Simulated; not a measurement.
With r²SCAN (plane waves, PAW), KTaO3 in the cubic perovskite structure (Pm-3m) relaxes to a = 3.989 Å. K has 12 nearest neighbours from 2.82 Å (cuboctahedral); Ta has 6 nearest neighbours from 1.99 Å (octahedral). Against the elements it lies at -2.91 eV/atom, with no fitted shifts.

It is gapped at this level: 2.64 eV (indirect). The valence maximum lies at R and the conduction minimum at Γ. The screened hybrid HSE06 puts the gap at 3.58 eV. Gap from r²SCAN with spin–orbit coupling: 2.49 eV.

An equation-of-state fit gives a bulk modulus of 210 GPa. The relaxed-ion elastic constants in GPa are C11 = 463, C12 = 83.4, C44 = 108. The elastic constants imply a Debye temperature near 622 K. Perturbation theory gives ε∞ = 4.89. Letting the ions move raises it to ε0 = 1540. Born charges are K +1.13, Ta +8.54, O -3.23 e. The phonon dispersion is stable (no imaginary branch). Without the LO–TO term the highest mode at Γ lies at 532 cm^-1. Bader charges are K +0.84, Ta +3.04, O -1.29 e.

Measured, for comparison: gap (eV) 3.64 [indirect; temperature not stated; as given in Burak Himmetoglu, Anderson Janotti, Journal of Physics Condensed Matter (2016), arXiv:1601.06205] against 2.64 (2.49 with spin–orbit coupling); HSE06 3.58; B₀ (GPa) 220 [temperature not stated; as given in S. Tinte, M. G. Stachiotti, C. O. Rodriguez et al., Physical review. B, Condensed matter (1998), arXiv:cond-mat/9809379] against 210; ε∞ 4.59 [room temperature; 300 K; as given in Yoshimasa Fujii, Tunetaro Sakudo, Journal of the Physical Society of Japan (1976), doi:10.1143/jpsj.41.888] against 4.89. The calculation is for a static lattice.

Symmetry was held in the r²SCAN relaxation. No spin polarisation was allowed. The references are the lowest solids computed at this level, not always the standard phases (solids in place of the gases). Spin–orbit coupling is left out wherever it is not named.

Potentials: the earlier of the program's two PAW sets. The files were generated under PBE; for other functionals the program regenerates the frozen cores, and for LDA and PBEsol the local potential too.
